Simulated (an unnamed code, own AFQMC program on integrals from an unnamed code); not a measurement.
# Si₂N (quartet): AFQMC on the coupled-cluster ladder at angle Si1–N2–Si3 = 101.1°, cc-pVDZ, part 2 of 2

unnamed code, Gaussian basis, and an in-house AFQMC program on its integrals; all values are calculated; cc-pVDZ, frozen cores. The steps go on from the part before.

**9. CCSDT(Q) on UHF**

File in.yaml:

```yaml
crystal:
  periodic: [false, false, false]
  atoms:
    - {symbol: Si, position_ang: [0.226910, 0.000000, 1.262920]}
    - {symbol: N, position_ang: [-0.828561, 0.000000, -0.019747]}
    - {symbol: Si, position_ang: [0.186307, 0.000000, -1.253072]}
basis:
  gaussian: {orbitals: cc-pVDZ}
magnetization: {spin_polarized: true, initial_magnetization: 3}
correlation: {method: ccsdt_q, electrons: outside_noble_gas}
```

Command:

```sh
> dft run in.yaml --threads 1 --pin off --events-out ev --progress --plain --max-ram 1382MiB
```

The program printed:

```text
Functional definition: HF
  name "HF"
  cite "Fock, Z. Phys. 61, 126 (1930) doi:10.1007/BF01340294"
  parent pbe
  exchange = exact_x
  correlation = 0
966 factors; integrals over basis functions are off by at most 1.1e-7 eV
mean field evaluation 1: about -17196.3993 eV, gradient 2.6e1 eV
mean field evaluation 2: about -17196.4085 eV, gradient 2.6e1 eV
mean field evaluation 4: about -17200.0801 eV, gradient 2.8e0 eV
mean field evaluation 8: about -17201.2225 eV, gradient 2.1e0 eV
mean field evaluation 16: about -17201.9243 eV, gradient 4.1e-5 eV
mean field evaluation 32: about -17200.5341 eV, gradient 1.9e0 eV
mean field evaluation 64: about -17197.6161 eV, gradient 1.7e1 eV
mean field evaluation 96: about -17201.2616 eV, gradient 4.3e0 eV
mean field evaluation 128: about -17200.4791 eV, gradient 2.0e0 eV
mean field evaluation 160: about -17200.6159 eV, gradient 2.7e-2 eV
mean field evaluation 192: about -17200.2270 eV, gradient 2.9e-2 eV
mean field evaluation 224: about -17200.6791 eV, gradient 7.0e-2 eV
mean field evaluation 256: about -17200.2267 eV, gradient 4.9e-2 eV
mean field evaluation 288: about -17200.6099 eV, gradient 1.4e0 eV
mean field evaluation 320: about -17201.6243 eV, gradient 3.3e-2 eV
mean field evaluation 352: about -17200.1855 eV, gradient 2.5e0 eV
mean field evaluation 384: about -17200.6496 eV, gradient 5.6e-1 eV
mean field evaluation 416: about -17200.7643 eV, gradient 8.8e-1 eV
mean field evaluation 448: about -17200.4929 eV, gradient 2.8e0 eV
mean field evaluation 480: about -17200.8474 eV, gradient 4.2e-1 eV
mean field evaluation 512: about -17201.2844 eV, gradient 2.5e0 eV
mean field evaluation 544: about -17199.9932 eV, gradient 3.1e0 eV
mean field evaluation 576: about -17196.9529 eV, gradient 8.3e0 eV
mean field evaluation 608: about -17198.4660 eV, gradient 3.4e-1 eV
mean field evaluation 640: about -17198.4164 eV, gradient 1.7e0 eV
mean field evaluation 672: about -17200.1942 eV, gradient 8.6e-1 eV
mean field evaluation 704: about -17200.2270 eV, gradient 8.7e-4 eV
mean field evaluation 736: about -17199.5932 eV, gradient 1.3e-3 eV
mean field evaluation 768: about -17200.4751 eV, gradient 8.7e-2 eV
mean field evaluation 800: about -17201.6139 eV, gradient 4.1e-2 eV
mean field -17201.92428975 eV, -632.1590577652 hartree, gradient 2.6e-6 eV, S^2 3.795262; 23 other end points of the search recorded, 0 dependent functions left out
determinant -17201.92428975 eV, -632.1590577652 hartree, with singles and doubles -17210.20619937 eV, -632.4634123301 hartree
determinant -17201.62433935 eV, -632.1480347915 hartree, with singles and doubles -17210.00693599 eV, -632.4560895360 hartree
determinant -17200.73907192 eV, -632.1155018134 hartree, with singles and doubles -17209.15114968 eV, -632.4246399690 hartree
determinant -17200.67964651 eV, -632.1133179699 hartree, with singles and doubles -17208.43360758 eV, -632.3982707832 hartree
determinant -17200.61591380 eV, -632.1109758358 hartree, with singles and doubles -17208.89691751 eV, -632.4152971092 hartree
determinant -17200.54583819 eV, -632.1084006048 hartree, with singles and doubles -17208.27578740 eV, -632.3924709985 hartree
determinant -17200.40168172 eV, -632.1031029522 hartree, with singles and doubles -17208.70817365 eV, -632.4083609002 hartree
determinant -17200.24453974 eV, -632.0973280908 hartree, with singles and doubles -17208.50054502 eV, -632.4007306890 hartree
determinant -17200.22696465 eV, -632.0966822183 hartree, with singles and doubles -17207.88316154 eV, -632.3780422646 hartree
determinant -17200.10197257 eV, -632.0920888442 hartree, with singles and doubles -17208.25842746 eV, -632.3918330325 hartree
determinant -17200.02851332 eV, -632.0893892665 hartree, with singles and doubles -17208.34003048 eV, -632.3948318884 hartree
determinant -17199.59317254 eV, -632.0733907878 hartree, with singles and doubles -17207.32686090 eV, -632.3575985930 hartree
determinant -17201.92428975 eV, -632.1590577652 hartree, with singles and doubles -17210.21674260 eV, -632.4637997867 hartree
determinant -17201.62433935 eV, -632.1480347915 hartree, with singles and doubles -17210.02726208 eV, -632.4568365058 hartree
11 core orbitals not correlated: weight in the atoms' cores, before any rotation towards them, 1.000 or more for the frozen orbitals, at most 0.000 for the correlated occupied ones
reference -17201.92428975 eV, -632.1590577652 hartree; 8, 5 occupied and 31, 34 virtual orbitals, 966 factors
second order -7.67468740 eV of doubles, -0.00000000 eV of singles
cycle   1  -7.75405003 eV  change   -7.9e-2 eV  update   1.3e-1
cycle   2  -8.27699435 eV  change   -5.2e-1 eV  update   7.4e-2
cycle   3  -8.69130815 eV  change   -4.1e-1 eV  update   4.6e-2
cycle   4  -8.70086494 eV  change   -9.6e-3 eV  update   2.6e-2
cycle   5  -8.71221306 eV  change   -1.1e-2 eV  update   2.0e-2
cycle   6  -8.74453906 eV  change   -3.2e-2 eV  update   1.2e-2
cycle   7  -8.76410247 eV  change   -2.0e-2 eV  update   9.3e-3
cycle   8  -8.76155161 eV  change    2.6e-3 eV  update   7.1e-3
cycle   9  -8.76485276 eV  change   -3.3e-3 eV  update   5.9e-3
cycle  10  -8.77254647 eV  change   -7.7e-3 eV  update   5.0e-3
cycle  11  -8.77453084 eV  change   -2.0e-3 eV  update   4.4e-3
cycle  12  -8.78072795 eV  change   -6.2e-3 eV  update   3.6e-3
cycle  13  -8.78511232 eV  change   -4.4e-3 eV  update   2.8e-3
cycle  14  -8.78613837 eV  change   -1.0e-3 eV  update   2.0e-3
cycle  15  -8.78780045 eV  change   -1.7e-3 eV  update   1.5e-3
cycle  16  -8.78933102 eV  change   -1.5e-3 eV  update   1.1e-3
cycle  17  -8.78963670 eV  change   -3.1e-4 eV  update   8.8e-4
cycle  18  -8.79074748 eV  change   -1.1e-3 eV  update   6.2e-4
cycle  19  -8.79116073 eV  change   -4.1e-4 eV  update   4.3e-4
cycle  20  -8.79108811 eV  change    7.3e-5 eV  update   2.8e-4
cycle  21  -8.79117051 eV  change   -8.2e-5 eV  update   2.4e-4
cycle  22  -8.79118254 eV  change   -1.2e-5 eV  update   1.7e-4
cycle  23  -8.79105321 eV  change    1.3e-4 eV  update   1.3e-4
cycle  24  -8.79108200 eV  change   -2.9e-5 eV  update   1.0e-4
cycle  25  -8.79111110 eV  change   -2.9e-5 eV  update   7.9e-5
cycle  26  -8.79118156 eV  change   -7.0e-5 eV  update   5.2e-5
cycle  27  -8.79127520 eV  change   -9.4e-5 eV  update   3.6e-5
cycle  28  -8.79131134 eV  change   -3.6e-5 eV  update   2.0e-5
cycle  29  -8.79133337 eV  change   -2.2e-5 eV  update   1.3e-5
cycle  30  -8.79134785 eV  change   -1.4e-5 eV  update   9.3e-6
cycle  31  -8.79135378 eV  change   -5.9e-6 eV  update   5.4e-6
cycle  32  -8.79135717 eV  change   -3.4e-6 eV  update   4.1e-6
cycle  33  -8.79136151 eV  change   -4.3e-6 eV  update   2.5e-6
cycle  34  -8.79136295 eV  change   -1.4e-6 eV  update   1.7e-6
cycle  35  -8.79136345 eV  change   -5.0e-7 eV  update   1.3e-6
cycle  36  -8.79136368 eV  change   -2.3e-7 eV  update   9.1e-7
cycle  37  -8.79136429 eV  change   -6.1e-7 eV  update   7.7e-7
cycle  38  -8.79136416 eV  change    1.3e-7 eV  update   5.7e-7
perturbative correction -0.07116264 eV, -0.0026151789 hartree
Total energy: -17210.78681655 eV, -632.4847496179 hartree
```

It took 63 s on 1 thread of Intel Xeon Platinum 8488C (Sapphire Rapids), shared host; peak memory 0.5 GiB.

From the report: ⟨S²⟩ of the determinant 3.795 (pure quartet: 3.75); correlation -8.8625 eV; T1 0.065; largest double amplitude 0.13.

**10. Phaseless AFQMC, CISD trial on UHF**

It reads the integrals that the CCSD(T) run on this determinant wrote.

Command:

```sh
> afqmc ham --method phaseless --trial cisd --walkers 60 --populations 1 --least-time 40 --time-step 0.005 --steps-per-block 50 --equilibration-blocks 28 --max-blocks 300 --target-error 0.00043 --factor-cut 1e-05 --start spin_pure --seed 6051 --release-times 0.24,0.51,0.99,1.62,2.4 --release-step 0.03 --release-every 4 --taylor-order 6
```

The program printed:

```text
orbitals 39  electrons 8 5  factors 305 of 506
reference energy -632.15905222 Eh
CCSD correlation -0.30474233 Eh in 20 cycles, weight of the determinant in the CISD state 0.8020
energy of the start -632.460889 Eh
 block  time / (1/Eh)  mean weight  energy / Eh
     1     0.250  1.0012  -632.456940
     2     0.500  0.9965  -632.461640
     3     0.750  0.9983  -632.460870
     4     1.000  1.0031  -632.464415
     5     1.250  1.0005  -632.466435
     6     1.500  0.9987  -632.467596
     7     1.750  1.0002  -632.471359
     8     2.000  0.9992  -632.470183
     9     2.250  0.9981  -632.474907
    10     2.500  0.9994  -632.474992
    17     4.250  0.9993  -632.489542
    25     6.250  1.0006  -632.482832
    33     8.250  1.0002  -632.480271
    41    10.250  0.9978  -632.482362
    49    12.250  1.0025  -632.476858
    57    14.250  1.0000  -632.467356
    65    16.250  1.0003  -632.481441
    73    18.250  0.9969  -632.487450
    81    20.250  0.9998  -632.486480
    89    22.250  0.9996  -632.537572
    97    24.250  0.9982  -632.486626
   105    26.250  1.0007  -632.471848
   113    28.250  0.9975  -632.474049
   121    30.250  1.0015  -632.481319
   129    32.250  1.0018  -632.473791
   137    34.250  0.9964  -632.480617
   145    36.250  1.0006  -632.489361
   153    38.250  0.9991  -632.476520
   161    40.250  0.9973  -632.486209
   169    42.250  0.9992  -632.482518
   177    44.250  0.9959  -632.480643
   185    46.250  1.0038  -632.485247
   193    48.250  0.9985  -632.503171
   201    50.250  1.0021  -632.481078
   209    52.250  0.9993  -632.468791
   217    54.250  0.9976  -632.475101
   225    56.250  1.0023  -632.475079
   233    58.250  1.0009  -632.484807
   241    60.250  1.0023  -632.478603
   249    62.250  0.9990  -632.511943
   257    64.250  0.9998  -632.460662
   265    66.250  1.0019  -632.471995
   273    68.250  1.0006  -632.484953
   281    70.250  0.9992  -632.475917
   289    72.250  1.0003  -632.467927
   297    74.250  0.9987  -632.493261
   305    76.250  0.9989  -632.474969
   313    78.250  1.0001  -632.479140
   321    80.250  1.0008  -632.482736
blocks merged  error / Eh  count
     1  0.000651  300
     2  0.000789  150
     4  0.000936  75
     8  0.001000  37
    16  0.001076  18
    32  0.000850  9
released: time / (1/Eh)  energy / Eh  error  mean overlap
  0.24  -632.483529  0.001061  0.9989
  0.51  -632.482566  0.001036  1.0087
  0.99  -632.486432  0.001330  0.9904
  1.62  -632.485540  0.001462  0.9849
  2.40  -632.483024  0.002130  1.0103
energy -632.482482 +/- 0.001076 Eh
```

Energy -17210.7251 ± 0.0293 eV. Caveats: constraint bias not in the error; error above the target.

**11. Phaseless AFQMC, single-determinant trial on UHF**

It reads the integrals that the CCSD(T) run on this determinant wrote.

Command:

```sh
> afqmc ham --method phaseless --trial hf --walkers 120 --populations 1 --least-time 40 --time-step 0.005 --steps-per-block 20 --equilibration-blocks 112 --max-blocks 600 --target-error 0.00129 --factor-cut 1e-05 --start spin_pure --seed 6898 --taylor-order 6
```

The program printed:

```text
orbitals 39  electrons 8 5  factors 305 of 506
reference energy -632.15905222 Eh
CCSD correlation -0.30474233 Eh in 20 cycles, weight of the determinant in the CISD state 0.8020
energy of the start -632.160040 Eh
 block  time / (1/Eh)  mean weight  energy / Eh
     1     0.100  1.0006  -632.232532
     2     0.200  1.0004  -632.281169
     3     0.300  1.0055  -632.309153
     4     0.400  0.9994  -632.351572
     5     0.500  1.0014  -632.356141
     6     0.600  1.0010  -632.365711
     7     0.700  1.0006  -632.386165
     8     0.800  1.0018  -632.395229
     9     0.900  1.0026  -632.410645
    10     1.000  1.0007  -632.442316
    18     1.800  0.9967  -632.468604
    35     3.500  1.0013  -632.486134
    52     5.200  0.9993  -632.434294
    69     6.900  1.0007  -632.452468
    86     8.600  0.9995  -632.452708
   103    10.300  1.0002  -632.497251
   120    12.000  0.9988  -632.446059
   137    13.700  0.9996  -632.499373
   154    15.400  1.0005  -632.451873
   171    17.100  0.9988  -632.459788
   188    18.800  0.9988  -632.470025
   205    20.500  1.0027  -632.543059
   222    22.200  0.9983  -632.511476
   239    23.900  1.0019  -632.514757
   256    25.600  0.9996  -632.462624
   273    27.300  1.0000  -632.449397
   290    29.000  0.9996  -632.472522
   307    30.700  1.0013  -632.514894
   324    32.400  1.0023  -632.454089
   341    34.100  1.0025  -632.492359
   358    35.800  0.9998  -632.459824
   375    37.500  1.0016  -632.521624
   392    39.200  1.0023  -632.486137
   409    40.900  0.9996  -632.463452
   426    42.600  1.0010  -632.460817
   443    44.300  0.9983  -632.434002
   460    46.000  0.9989  -632.461005
   477    47.700  1.0022  -632.478924
   494    49.400  0.9983  -632.484087
   511    51.100  0.9993  -632.465898
   528    52.800  0.9984  -632.451021
   545    54.500  1.0000  -632.463993
   562    56.200  0.9964  -632.462711
   579    57.900  0.9976  -632.465132
   596    59.600  0.9984  -632.485203
   613    61.300  1.0013  -632.476144
   630    63.000  1.0007  -632.469044
   647    64.700  0.9984  -632.493412
   664    66.400  0.9992  -632.474507
   681    68.100  0.9989  -632.500590
   698    69.800  1.0001  -632.502779
blocks merged  error / Eh  count
     1  0.001096  600
     2  0.001465  300
     4  0.001917  150
     8  0.002442  75
    16  0.002663  37
    32  0.002909  18
    64  0.002804  9
energy -632.477490 +/- 0.002909 Eh
```

Energy -17210.5893 ± 0.0792 eV. Caveats: constraint bias not in the error; error above the target.

**12. Free-projection AFQMC, CISD trial on UHF**

It reads the integrals that the CCSD(T) run on this determinant wrote.

Command:

```sh
> afqmc ham --method free --trial cisd --walkers 60 --time-step 0.03 --max-blocks 80 --target-error 0.00043 --factor-cut 1e-05 --seed 5625 --times 0,0.21,0.42,0.81,1.2,1.8,2.4,3 --taylor-order 8
```

The program printed:

```text
orbitals 39  electrons 8 5  factors 305 of 506
reference energy -632.15905222 Eh
CCSD correlation -0.30474233 Eh in 20 cycles, weight of the determinant in the CISD state 0.8020
repeat  energy at the last time / Eh  error
    10  -632.480495  0.003686
    20  -632.481939  0.002638
    30  -632.482785  0.002379
    40  -632.482168  0.002027
    50  -632.481557  0.001734
    60  -632.481375  0.001574
    70  -632.481494  0.001396
    80  -632.480728  0.001256
time / (1/Eh)  energy / Eh  error  mean overlap
  0.00  -632.462674  0.000436  1.2436
  0.21  -632.470576  0.000488  1.2356
  0.42  -632.474457  0.000507  1.2358
  0.81  -632.478037  0.000512  1.2330
  1.20  -632.479205  0.000719  1.2434
  1.80  -632.481826  0.000951  1.2489
  2.40  -632.481869  0.001052  1.2604
  3.00  -632.480728  0.001256  1.2547
energy -632.480728 +/- 0.001256 Eh
```

Hardware: 1 thread of Intel Xeon Platinum 8488C (Sapphire Rapids), shared host.

Energy -17210.6774 ± 0.0342 eV. Caveats: remainder of the start not in the error; error above the target.

**13. AFQMC on the ladder**

On the UHF determinant, counted from CCSDT(Q) (a yardstick, not exact):

| level | energy (eV) | from CCSDT(Q) (kJ/mol) | statistical error (kJ/mol) |
| --- | --- | --- | --- |
| HF | -17201.9241 | +855.1 |  |
| MP2 | -17209.5988 | +114.6 |  |
| CCSD | -17210.2166 | +55.0 |  |
| CCSD(T) | -17210.6476 | +13.4 |  |
| CCSDT(Q) | -17210.7868 | 0.0 |  |
| Phaseless AFQMC, CISD trial, step 0.005, 60 walkers | -17210.7251 | +6.0 | 2.8 |
| Phaseless AFQMC, single-determinant trial, step 0.005, 120 walkers | -17210.5893 | +19.1 | 7.6 |
| Free-projection AFQMC, CISD trial, step 0.03, 60 walkers | -17210.6774 | +10.6 | 3.3 |

The functionals' totals stand on their own zeros and serve differences with other points: PBE -17230.299 eV; r2SCAN -17237.707 eV; PBE0 -17231.474 eV; B3LYP -17240.583 eV; wB97M-V -17238.308 eV; B2PLYP -17231.580 eV.

**14. Outcome**

This closing draws on all 2 parts.

| quantity | value |
| --- | --- |
| CCSD(T) on UHF from CCSDT(Q) | +13.4 kJ/mol |
| Phaseless AFQMC, CISD trial on UHF from CCSDT(Q) | +6.0 ± 2.8 kJ/mol |
| Phaseless AFQMC, single-determinant trial on UHF from CCSDT(Q) | +19.1 ± 7.6 kJ/mol |
| Free-projection AFQMC, CISD trial on UHF from CCSDT(Q) | +10.6 ± 3.3 kJ/mol |

In words: On UHF the phaseless walk with the CISD trial lies +6.0 kJ/mol from CCSDT(Q), within three error bars. Free projection has no constraint; at the last time it gives +10.6 ± 3.3 kJ/mol, and from a start that isn't spin pure other spins can mix in. Error bars are statistical and leave out the constraint, the time step and what remains of the start.
